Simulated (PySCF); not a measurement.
# B3LYP/6-31G(d) (spherical functions) run of SiS (SMILES [Si-]#[S+])

What is the vertical ionisation energy of SiS at B3LYP/6-31G* (spherical functions)? Input form: a Python script.

The results are computed with PySCF 2.14.0.

6 further runs of the same task are left out: 6 set aside as unsound or not needed.

**Measured values to compare with.**

From NIST CCCBDB, for the gas: dipole moment 1.73 D.

How close the calculation comes is told below.

### 1 The molecule

SiS: 2 atoms, total charge 0, spin state singlet. SMILES: `[Si-]#[S+]`. The bond length is the measured one.

Bond lengths: Si1–S2 1.929 Å.

### 2 A single-point energy at B3LYP/6-31G(d) (spherical functions)

job.py reads:

```python
# silylene, thioxo-
from pyscf import gto, dft

system = gto.M(
    atom='''
Si       0.000000       0.000000       0.000000
S        0.000000       0.000000       1.929321
''',
    max_memory=1860,
    basis='6-31g*',
    spin=0,
    verbose=4,
)

mf = dft.RKS(system, xc='b3lyp')
mf.conv_tol = 1e-10
mf.grids.level = 5
mf.kernel()
if not mf.converged:
    mf = mf.newton().run(mf.mo_coeff, mf.mo_occ)

e_tot = mf.e_tot
print(f'total energy: {e_tot:.8f} hartree')
```

Launch:

```console
$ OMP_NUM_THREADS=1 python job.py
```

Log:

```text
PySCF version 2.14.0

[INPUT] num. atoms = 2
[INPUT] num. electrons = 30
[INPUT] charge = 0
[INPUT] spin (= nelec alpha-beta = 2S) = 0
[INPUT] symmetry False subgroup None
[INPUT] Mole.unit = angstrom
[INPUT] Symbol           X                Y                Z      unit          X                Y                Z       unit  Magmom
[INPUT]  1 Si     0.000000000000   0.000000000000   0.000000000000 AA    0.000000000000   0.000000000000   0.000000000000 Bohr   0.0
[INPUT]  2 S      0.000000000000   0.000000000000   1.929321000000 AA    0.000000000000   0.000000000000   3.645888296372 Bohr   0.0

nuclear repulsion = 61.4390737705545
number of shells = 16
number of NR pGTOs = 102
number of NR cGTOs = 36
basis = 6-31g*
ecp = {}

******** <class 'pyscf.dft.rks.RKS'> ********
method = RKS
initial guess = minao
damping factor = 0
level_shift factor = 0
DIIS = <class 'pyscf.scf.diis.CDIIS'>
diis_start_cycle = 1
diis_space = 8
diis_damp = 0
SCF conv_tol = 1e-10
SCF conv_tol_grad = None
SCF max_cycles = 50
direct_scf = True
direct_scf_tol = 1e-13
XC library pyscf.dft.libxc version 7.0.0
    S. Lehtola, C. Steigemann, M. J.T. Oliveira, and M. A.L. Marques.,  SoftwareX 7, 1–5 (2018)
XC functionals = b3lyp
    P. J. Stephens, F. J. Devlin, C. F. Chabalowski, and M. J. Frisch.,  J. Phys. Chem. 98, 11623 (1994)
radial grids:
    Treutler-Ahlrichs [JCP 102, 346 (1995); DOI:10.1063/1.469408] (M4) radial grids

becke partition: Becke, JCP 88, 2547 (1988); DOI:10.1063/1.454033
pruning grids: <function nwchem_prune>
grids dens level: 5
symmetrized grids: False
atomic radii adjust function: <function treutler_atomic_radii_adjust>
small_rho_cutoff = 0
Set gradient conv threshold to 1e-05
Initial guess from minao.
tot grids = 86600
init E= -687.768620252716
  HOMO = -0.276161605606061  LUMO = -0.100403983088357  gap/eV = 4.78261
cycle= 1 E= -687.621757599174  delta_E= 0.147  |g|= 0.393  |ddm|=  1.7
  HOMO = -0.246164561207923  LUMO = -0.0807492514116702  gap/eV = 4.50118
cycle= 2 E= -687.008962023102  delta_E= 0.613  |g|= 1.28  |ddm|= 2.03
  HOMO = -0.280239161020363  LUMO = -0.0878789982950775  gap/eV = 5.23439
cycle= 3 E= -687.689770905006  delta_E= -0.681  |g|= 0.0313  |ddm|= 1.52
  HOMO = -0.290358461751274  LUMO = -0.0937670655507426  gap/eV = 5.34952
cycle= 4 E= -687.689977813597  delta_E= -0.000207  |g|= 0.0166  |ddm|= 0.0836
  HOMO = -0.287499716908896  LUMO = -0.0910742604048768  gap/eV = 5.34501
cycle= 5 E= -687.690097787106  delta_E= -0.00012  |g|= 0.00339  |ddm|= 0.0278
  HOMO = -0.287469140819623  LUMO = -0.0910216159604514  gap/eV = 5.34561
cycle= 6 E= -687.690102295831  delta_E= -4.51e-06  |g|= 0.000698  |ddm|= 0.00472
  HOMO = -0.287506329316308  LUMO = -0.0910319486088256  gap/eV = 5.34634
cycle= 7 E= -687.690102494626  delta_E= -1.99e-07  |g|= 1.34e-05  |ddm|= 0.000909
  HOMO = -0.287504387406676  LUMO = -0.0910309274228954  gap/eV = 5.34632
cycle= 8 E= -687.690102494681  delta_E= -5.53e-11  |g|= 1.51e-06  |ddm|= 2.58e-05
  HOMO = -0.287504941573736  LUMO = -0.091031508561517  gap/eV = 5.34631
Extra cycle  E= -687.690102494681  delta_E= -3.41e-13  |g|= 1.13e-06  |ddm|= 4.7e-06
converged SCF energy = -687.690102494681
total energy: -687.69010249 hartree
```

Run time: 2 s. Hardware: 1 thread of Arm Neoverse V2, shared host; peak memory 0.22 GiB.

### 3 The doublet cation at the same level

calc.py reads:

```python
from pyscf import gto, dft

system = gto.M(
    atom='''
Si     0.000000     0.000000     0.000000
S      0.000000     0.000000     3.645888
''',
    charge=1,
    max_memory=1860,
    unit='bohr',
    spin=1,
    basis='6-31g*',
    verbose=3,
)

mf = dft.UKS(system)
mf.xc = 'b3lyp'
mf.grids.level = 5
mf.conv_tol = 1e-10
mf.kernel()
if not mf.converged:
    mf = mf.newton().run(mf.mo_coeff, mf.mo_occ)

etot = mf.e_tot
print('E(%s) = %.9f' % ('B3LYP', etot))
```

Launch:

```console
$ OMP_NUM_THREADS=1 python calc.py
```

Log:

```text
converged SCF energy = -687.30486583169  <S^2> = 0.75604171  2S+1 = 2.0060326
E(B3LYP) = -687.304865832
```

It took 4.2 s on 1 thread of Arm Neoverse V2, shared host; peak memory 0.23 GiB.

### 4 What came out

Level: B3LYP/6-31G* (spherical functions).

```
                                          quantity          value
                         singlet SiS: total energy  -687.69010 Eh
                        singlet SiS: dipole moment         1.74 D
                          singlet SiS: HOMO energy       -7.82 eV
                          singlet SiS: LUMO energy       -2.48 eV
                        singlet SiS: HOMO–LUMO gap        5.35 eV
                      doublet cation: total energy  -687.30487 Eh
doublet cation: HOMO energy (highest over α and β)      -15.00 eV
 doublet cation: LUMO energy (lowest over α and β)      -13.15 eV
                              doublet cation: ⟨S²⟩          0.756
vertical ionisation energy (to the doublet cation)      10.483 eV
```

What this shows: Removing an electron at fixed nuclei costs 10.48 eV (242 kcal/mol). The negative HOMO energy of the first species, 7.82 eV, lies 2.66 eV below that difference. At B3LYP/6-31G*: The measured dipole moment is 1.73 D (NIST CCCBDB); the computed value is 0.01 D (0.9 %) too high.
